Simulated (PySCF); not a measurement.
For zinc-blende AlP, PBE0 (PySCF, GTH pseudopotentials, Gaussian basis) gives:

| Item | Value |
|---|---|
| equilibrium lattice constant a | 5.476 Å |
| bulk modulus | 89.5 GPa |
| cohesive energy | 4.09 eV/atom |

Task: What does MP2 (GTH pseudopotentials with an all-electron, non-relativistic correction, which the PBE0 values lack; Gaussian basis; PySCF) give for the same quantities?

Result: 
- lattice constant a: 5.441 Å (decreases by 0.6 %)
- bulk modulus: 97.0 GPa (rises by 8.4 %)
- cohesive energy: 4.67 eV/atom (rises by 0.58 eV/atom)

For comparison: lattice constant a 5.451 Å (measured, static lattice: zero-point anharmonic expansion removed; as tabulated in Mejia-Rodriguez and Trickey (2018), arXiv:1807.09216); cohesive energy 4.32 eV/atom (measured, static lattice: zero-point vibration energy added, our sources range from 4.20 to 4.32; as tabulated in Mejia-Rodriguez and Trickey (2018), arXiv:1807.09216).

Changes are worked out from the printed values.

Unless a cell is named, each level is at its own relaxed cell (PBE0 20.53, MP2 20.14 Å³/atom).
